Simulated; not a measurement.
# Al₂H (doublet): SPW92, PBE, BLYP over a scan of the distance Al1–H3, cc-pVDZ

How well do these functionals follow the top wave-function level for Al₂H (doublet) over a scan of the distance Al1–H3?

Computed with an electronic-structure code, Gaussian basis. Level: cc-pVDZ, all electrons in the functionals.

Plan: SPW92, PBE, BLYP, at 1.311 Å; 1.478 Å; 1.619 Å; 1.737 Å; 1.995 Å; 2.271 Å; 2.548 Å; 2.950 Å; 3.588 Å; 4.328 Å; 5.455 Å.

15 further runs of the same task are left out: 13 that didn't finish, 2 set aside as unsound or not needed.

### 1 What is computed

The geometry derives from a PBE0/def2-TZVP stationary point (not a proven minimum). One bond is set to the value named and the two fragments are kept rigid.

3 atoms, charge 0, spin multiplicity 2.

Atoms are counted from 1 here; the program's logs count them from 0.

Bond lengths: Al1–Al2 2.677 Å, Al1–H3 1.619 Å. Angles: Al2–Al1–H3 180.0°.

Coordinates:

```
Al    0.00000    0.00000    0.35257
Al    0.00000    0.00000   -2.32437
H     0.00000    0.00000    1.97180
```

No dispersion term is added.

The geometry shown and the zero of energy belong to the point 1.619 Å. The yardstick, UCCSDT(Q), and other wave-function levels (R restricted, U unrestricted, valence and pair active spaces) come from earlier runs.

### 2 SPW92, 1.311 Å

in.yaml reads:

```yaml
crystal:
  periodic: [false, false, false]
  atoms:
    - {symbol: Al, position_ang: [0.000000, 0.000000, 0.455313]}
    - {symbol: Al, position_ang: [0.000000, 0.000000, -2.221625]}
    - {symbol: H, position_ang: [0.000000, 0.000000, 1.766313]}
basis:
  gaussian: {orbitals: cc-pVDZ}
magnetization: {spin_polarized: true, initial_magnetization: 1}
hamiltonian: {xc: {name: SPW92}}
```

The run is started by

```bash
> dft run in.yaml --threads 1 --pin off --events-out ev --progress --plain --max-ram 2393MiB
```

Output, shortened:

```text
Functional definition: SPW92
  name "SPW92"
  cite "Dirac, Proc. Camb. Phil. Soc. 26, 376 (1930) doi:10.1017/S0305004100016108"
  cite "Slater, Phys. Rev. 81, 385 (1951) doi:10.1103/PhysRev.81.385"
  cite "Perdew & Wang, Phys. Rev. B 45, 13244 (1992) doi:10.1103/PhysRevB.45.13244"
[...]
406 factors; integrals over basis functions are off by at most 1.3e-3 eV
[...]
mean field -13148.97868230 eV, -483.2160538766 hartree, gradient 9.8e-6 eV, S^2 0.752090; 11 other end points of the search recorded, 0 dependent functions left out
reference -13148.97871315 eV, -483.2160550105 hartree; 14, 13 occupied and 27, 28 virtual orbitals, 406 factors
Total energy: -13148.97871315 eV, -483.2160550105 hartree
```

Run time: 1.4 s. Hardware: 1 thread of Intel Xeon Platinum 8488C, shared host.

From the report: ⟨S²⟩ of the determinant 0.752 (pure doublet: 0.75).

### 3 SPW92, 1.478 Å

in.yaml reads:

```yaml
crystal:
  periodic: [false, false, false]
  atoms:
    - {symbol: Al, position_ang: [0.000000, 0.000000, 0.399646]}
    - {symbol: Al, position_ang: [0.000000, 0.000000, -2.277292]}
    - {symbol: H, position_ang: [0.000000, 0.000000, 1.877646]}
basis:
  gaussian: {orbitals: cc-pVDZ}
magnetization: {spin_polarized: true, initial_magnetization: 1}
hamiltonian: {xc: {name: SPW92}}
```

The command is unchanged.

Output, shortened:

```text
Functional definition: SPW92
  name "SPW92"
  cite "Dirac, Proc. Camb. Phil. Soc. 26, 376 (1930) doi:10.1017/S0305004100016108"
  cite "Slater, Phys. Rev. 81, 385 (1951) doi:10.1103/PhysRev.81.385"
  cite "Perdew & Wang, Phys. Rev. B 45, 13244 (1992) doi:10.1103/PhysRevB.45.13244"
[...]
406 factors; integrals over basis functions are off by at most 1.2e-3 eV
[...]
mean field -13149.71856378 eV, -483.2432440194 hartree, gradient 9.0e-6 eV, S^2 0.752004; 8 other end points of the search recorded, 0 dependent functions left out
reference -13149.71859452 eV, -483.2432451492 hartree; 14, 13 occupied and 27, 28 virtual orbitals, 406 factors
Total energy: -13149.71859452 eV, -483.2432451492 hartree
```

Run time: 0.96 s. Hardware: 1 thread of Intel Xeon Platinum 8488C, shared host.

From the report: ⟨S²⟩ of the determinant 0.752 (pure doublet: 0.75).

### 4 SPW92, 1.619 Å

in.yaml reads:

```yaml
crystal:
  periodic: [false, false, false]
  atoms:
    - {symbol: Al, position_ang: [0.000000, 0.000000, 0.352569]}
    - {symbol: Al, position_ang: [0.000000, 0.000000, -2.324369]}
    - {symbol: H, position_ang: [0.000000, 0.000000, 1.971799]}
basis:
  gaussian: {orbitals: cc-pVDZ}
magnetization: {spin_polarized: true, initial_magnetization: 1}
hamiltonian: {xc: {name: SPW92}}
```

The command is unchanged.

Output, shortened:

```text
Functional definition: SPW92
  name "SPW92"
  cite "Dirac, Proc. Camb. Phil. Soc. 26, 376 (1930) doi:10.1017/S0305004100016108"
  cite "Slater, Phys. Rev. 81, 385 (1951) doi:10.1103/PhysRev.81.385"
  cite "Perdew & Wang, Phys. Rev. B 45, 13244 (1992) doi:10.1103/PhysRevB.45.13244"
[...]
406 factors; integrals over basis functions are off by at most 1.0e-3 eV
[...]
mean field -13149.89964885 eV, -483.2498987730 hartree, gradient 8.3e-6 eV, S^2 0.751935; 10 other end points of the search recorded, 0 dependent functions left out
reference -13149.89967942 eV, -483.2498998967 hartree; 14, 13 occupied and 27, 28 virtual orbitals, 406 factors
Total energy: -13149.89967942 eV, -483.2498998967 hartree
```

Wall time 0.87 s (1 thread of Intel Xeon Platinum 8488C, shared host).

From the report: ⟨S²⟩ of the determinant 0.752 (pure doublet: 0.75).

### 5 SPW92, 1.737 Å

in.yaml reads:

```yaml
crystal:
  periodic: [false, false, false]
  atoms:
    - {symbol: Al, position_ang: [0.000000, 0.000000, 0.313313]}
    - {symbol: Al, position_ang: [0.000000, 0.000000, -2.363625]}
    - {symbol: H, position_ang: [0.000000, 0.000000, 2.050313]}
basis:
  gaussian: {orbitals: cc-pVDZ}
magnetization: {spin_polarized: true, initial_magnetization: 1}
hamiltonian: {xc: {name: SPW92}}
```

The command is unchanged.

Output, shortened:

```text
Functional definition: SPW92
  name "SPW92"
  cite "Dirac, Proc. Camb. Phil. Soc. 26, 376 (1930) doi:10.1017/S0305004100016108"
  cite "Slater, Phys. Rev. 81, 385 (1951) doi:10.1103/PhysRev.81.385"
  cite "Perdew & Wang, Phys. Rev. B 45, 13244 (1992) doi:10.1103/PhysRevB.45.13244"
[...]
406 factors; integrals over basis functions are off by at most 9.3e-4 eV
[...]
mean field -13149.87017559 eV, -483.2488156508 hartree, gradient 1.5e-5 eV, S^2 0.751891; 8 other end points of the search recorded, 0 dependent functions left out
reference -13149.87020622 eV, -483.2488167765 hartree; 14, 13 occupied and 27, 28 virtual orbitals, 406 factors
Total energy: -13149.87020622 eV, -483.2488167765 hartree
```

It took 0.82 s on 1 thread of Intel Xeon Platinum 8488C, shared host.

From the report: ⟨S²⟩ of the determinant 0.752 (pure doublet: 0.75).

From 1.619 Å: +0.029 eV.

### 6 SPW92, 1.995 Å

in.yaml reads:

```yaml
crystal:
  periodic: [false, false, false]
  atoms:
    - {symbol: Al, position_ang: [0.000000, 0.000000, 0.227313]}
    - {symbol: Al, position_ang: [0.000000, 0.000000, -2.449625]}
    - {symbol: H, position_ang: [0.000000, 0.000000, 2.222313]}
basis:
  gaussian: {orbitals: cc-pVDZ}
magnetization: {spin_polarized: true, initial_magnetization: 1}
hamiltonian: {xc: {name: SPW92}}
```

Same command.

Output, shortened:

```text
Functional definition: SPW92
  name "SPW92"
  cite "Dirac, Proc. Camb. Phil. Soc. 26, 376 (1930) doi:10.1017/S0305004100016108"
  cite "Slater, Phys. Rev. 81, 385 (1951) doi:10.1103/PhysRev.81.385"
  cite "Perdew & Wang, Phys. Rev. B 45, 13244 (1992) doi:10.1103/PhysRevB.45.13244"
[...]
406 factors; integrals over basis functions are off by at most 1.2e-3 eV
[...]
mean field -13149.51471129 eV, -483.2357525786 hartree, gradient 1.9e-5 eV, S^2 0.751912; 8 other end points of the search recorded, 0 dependent functions left out
reference -13149.51474157 eV, -483.2357536916 hartree; 14, 13 occupied and 27, 28 virtual orbitals, 406 factors
Total energy: -13149.51474157 eV, -483.2357536916 hartree
```

Wall time 1.1 s (1 thread of Intel Xeon Platinum 8488C, shared host).

From the report: ⟨S²⟩ of the determinant 0.752 (pure doublet: 0.75).

From 1.619 Å: +0.385 eV.

### 7 SPW92, 2.271 Å

in.yaml reads:

```yaml
crystal:
  periodic: [false, false, false]
  atoms:
    - {symbol: Al, position_ang: [0.000000, 0.000000, 0.135313]}
    - {symbol: Al, position_ang: [0.000000, 0.000000, -2.541625]}
    - {symbol: H, position_ang: [0.000000, 0.000000, 2.406313]}
basis:
  gaussian: {orbitals: cc-pVDZ}
magnetization: {spin_polarized: true, initial_magnetization: 1}
hamiltonian: {xc: {name: SPW92}}
```

Launched as before.

Output, shortened:

```text
Functional definition: SPW92
  name "SPW92"
  cite "Dirac, Proc. Camb. Phil. Soc. 26, 376 (1930) doi:10.1017/S0305004100016108"
  cite "Slater, Phys. Rev. 81, 385 (1951) doi:10.1103/PhysRev.81.385"
  cite "Perdew & Wang, Phys. Rev. B 45, 13244 (1992) doi:10.1103/PhysRevB.45.13244"
[...]
406 factors; integrals over basis functions are off by at most 1.1e-3 eV
[...]
mean field -13148.97688963 eV, -483.2159879973 hartree, gradient 1.7e-5 eV, S^2 0.752540; 12 other end points of the search recorded, 0 dependent functions left out
reference -13148.97692015 eV, -483.2159891188 hartree; 14, 13 occupied and 27, 28 virtual orbitals, 406 factors
Total energy: -13148.97692015 eV, -483.2159891188 hartree
```

Run time: 1.1 s. Hardware: 1 thread of Intel Xeon Platinum 8488C, shared host.

From the report: ⟨S²⟩ of the determinant 0.753 (pure doublet: 0.75).

From 1.619 Å: +0.923 eV.

### 8 SPW92, 2.548 Å

in.yaml reads:

```yaml
crystal:
  periodic: [false, false, false]
  atoms:
    - {symbol: Al, position_ang: [0.000000, 0.000000, 0.042979]}
    - {symbol: Al, position_ang: [0.000000, 0.000000, -2.633959]}
    - {symbol: H, position_ang: [0.000000, 0.000000, 2.590979]}
basis:
  gaussian: {orbitals: cc-pVDZ}
magnetization: {spin_polarized: true, initial_magnetization: 1}
hamiltonian: {xc: {name: SPW92}}
```

Same command.

Output, shortened:

```text
Functional definition: SPW92
  name "SPW92"
  cite "Dirac, Proc. Camb. Phil. Soc. 26, 376 (1930) doi:10.1017/S0305004100016108"
  cite "Slater, Phys. Rev. 81, 385 (1951) doi:10.1103/PhysRev.81.385"
  cite "Perdew & Wang, Phys. Rev. B 45, 13244 (1992) doi:10.1103/PhysRevB.45.13244"
[...]
406 factors; integrals over basis functions are off by at most 9.4e-4 eV
[...]
mean field -13148.43885290 eV, -483.1962155122 hartree, gradient 2.0e-5 eV, S^2 0.756421; 14 other end points of the search recorded, 0 dependent functions left out
reference -13148.43888345 eV, -483.1962166347 hartree; 14, 13 occupied and 27, 28 virtual orbitals, 406 factors
Total energy: -13148.43888345 eV, -483.1962166347 hartree
```

Wall time 1.3 s (1 thread of Intel Xeon Platinum 8488C, shared host).

From the report: ⟨S²⟩ of the determinant 0.756 (pure doublet: 0.75).

From 1.619 Å: +1.461 eV.

### 9 SPW92, 2.950 Å

in.yaml reads:

```yaml
crystal:
  periodic: [false, false, false]
  atoms:
    - {symbol: Al, position_ang: [0.000000, 0.000000, -0.091021]}
    - {symbol: Al, position_ang: [0.000000, 0.000000, -2.767959]}
    - {symbol: H, position_ang: [0.000000, 0.000000, 2.858979]}
basis:
  gaussian: {orbitals: cc-pVDZ}
magnetization: {spin_polarized: true, initial_magnetization: 1}
hamiltonian: {xc: {name: SPW92}}
```

Same command.

Output, shortened:

```text
Functional definition: SPW92
  name "SPW92"
  cite "Dirac, Proc. Camb. Phil. Soc. 26, 376 (1930) doi:10.1017/S0305004100016108"
  cite "Slater, Phys. Rev. 81, 385 (1951) doi:10.1103/PhysRev.81.385"
  cite "Perdew & Wang, Phys. Rev. B 45, 13244 (1992) doi:10.1103/PhysRevB.45.13244"
[...]
406 factors; integrals over basis functions are off by at most 7.8e-4 eV
[...]
mean field -13147.78665841 eV, -483.1722478067 hartree, gradient 1.3e-5 eV, S^2 0.907478; 13 other end points of the search recorded, 0 dependent functions left out
reference -13147.78668933 eV, -483.1722489430 hartree; 14, 13 occupied and 27, 28 virtual orbitals, 406 factors
Total energy: -13147.78668933 eV, -483.1722489430 hartree
```

Wall time 1.8 s (1 thread of Intel Xeon Platinum 8488C, shared host).

From the report: ⟨S²⟩ of the determinant 0.907 (pure doublet: 0.75).

From 1.619 Å: +2.113 eV.

### 10 SPW92, 3.588 Å

in.yaml reads:

```yaml
crystal:
  periodic: [false, false, false]
  atoms:
    - {symbol: Al, position_ang: [0.000000, 0.000000, -0.303687]}
    - {symbol: Al, position_ang: [0.000000, 0.000000, -2.980625]}
    - {symbol: H, position_ang: [0.000000, 0.000000, 3.284313]}
basis:
  gaussian: {orbitals: cc-pVDZ}
magnetization: {spin_polarized: true, initial_magnetization: 1}
hamiltonian: {xc: {name: SPW92}}
```

Launched as before.

Output, shortened:

```text
Functional definition: SPW92
  name "SPW92"
  cite "Dirac, Proc. Camb. Phil. Soc. 26, 376 (1930) doi:10.1017/S0305004100016108"
  cite "Slater, Phys. Rev. 81, 385 (1951) doi:10.1103/PhysRev.81.385"
  cite "Perdew & Wang, Phys. Rev. B 45, 13244 (1992) doi:10.1103/PhysRevB.45.13244"
[...]
406 factors; integrals over basis functions are off by at most 6.9e-4 eV
[...]
mean field -13147.27436065 eV, -483.1534212111 hartree, gradient 2.2e-6 eV, S^2 1.453439; 14 other end points of the search recorded, 0 dependent functions left out
reference -13147.27439396 eV, -483.1534224355 hartree; 14, 13 occupied and 27, 28 virtual orbitals, 406 factors
Total energy: -13147.27439396 eV, -483.1534224355 hartree
```

Run time: 1.9 s. Hardware: 1 thread of Intel Xeon Platinum 8488C, shared host.

From the report: ⟨S²⟩ of the determinant 1.453 (pure doublet: 0.75). The determinant is far from a pure spin state, so its energy mixes those of several spin states (harmless only where they are near-degenerate, as at dissociation).

From 1.619 Å: +2.625 eV.

### 11 SPW92, 4.328 Å

in.yaml reads:

```yaml
crystal:
  periodic: [false, false, false]
  atoms:
    - {symbol: Al, position_ang: [0.000000, 0.000000, -0.550354]}
    - {symbol: Al, position_ang: [0.000000, 0.000000, -3.227292]}
    - {symbol: H, position_ang: [0.000000, 0.000000, 3.777646]}
basis:
  gaussian: {orbitals: cc-pVDZ}
magnetization: {spin_polarized: true, initial_magnetization: 1}
hamiltonian: {xc: {name: SPW92}}
```

The command is unchanged.

Output, shortened:

```text
Functional definition: SPW92
  name "SPW92"
  cite "Dirac, Proc. Camb. Phil. Soc. 26, 376 (1930) doi:10.1017/S0305004100016108"
  cite "Slater, Phys. Rev. 81, 385 (1951) doi:10.1103/PhysRev.81.385"
  cite "Perdew & Wang, Phys. Rev. B 45, 13244 (1992) doi:10.1103/PhysRevB.45.13244"
[...]
407 factors; integrals over basis functions are off by at most 6.9e-4 eV
[...]
mean field -13147.07622391 eV, -483.1461398203 hartree, gradient 9.3e-6 eV, S^2 1.653424; 18 other end points of the search recorded, 0 dependent functions left out
reference -13147.07625847 eV, -483.1461410905 hartree; 14, 13 occupied and 27, 28 virtual orbitals, 407 factors
Total energy: -13147.07625847 eV, -483.1461410905 hartree
```

Wall time 2.5 s (1 thread of Intel Xeon Platinum 8488C, shared host).

From the report: ⟨S²⟩ of the determinant 1.653 (pure doublet: 0.75). The determinant is far from a pure spin state, so its energy mixes those of several spin states (harmless only where they are near-degenerate, as at dissociation).

From 1.619 Å: +2.823 eV.

### 12 SPW92, 5.455 Å

in.yaml reads:

```yaml
crystal:
  periodic: [false, false, false]
  atoms:
    - {symbol: Al, position_ang: [0.000000, 0.000000, -0.926021]}
    - {symbol: Al, position_ang: [0.000000, 0.000000, -3.602959]}
    - {symbol: H, position_ang: [0.000000, 0.000000, 4.528979]}
basis:
  gaussian: {orbitals: cc-pVDZ}
magnetization: {spin_polarized: true, initial_magnetization: 1}
hamiltonian: {xc: {name: SPW92}}
```

The command is unchanged.

Output, shortened:

```text
Functional definition: SPW92
  name "SPW92"
  cite "Dirac, Proc. Camb. Phil. Soc. 26, 376 (1930) doi:10.1017/S0305004100016108"
  cite "Slater, Phys. Rev. 81, 385 (1951) doi:10.1103/PhysRev.81.385"
  cite "Perdew & Wang, Phys. Rev. B 45, 13244 (1992) doi:10.1103/PhysRevB.45.13244"
[...]
406 factors; integrals over basis functions are off by at most 7.1e-4 eV
[...]
mean field -13147.01064696 eV, -483.1437299118 hartree, gradient 2.1e-6 eV, S^2 1.748705; 28 other end points of the search recorded, 0 dependent functions left out
reference -13147.01068377 eV, -483.1437312645 hartree; 14, 13 occupied and 27, 28 virtual orbitals, 406 factors
Total energy: -13147.01068377 eV, -483.1437312645 hartree
```

Wall time 4.6 s (1 thread of Intel Xeon Platinum 8488C, shared host).

From the report: ⟨S²⟩ of the determinant 1.749 (pure doublet: 0.75). The determinant is far from a pure spin state, so its energy mixes those of several spin states (harmless only where they are near-degenerate, as at dissociation).

From 1.619 Å: +2.889 eV.

(Part 1 of 3 ends here.)
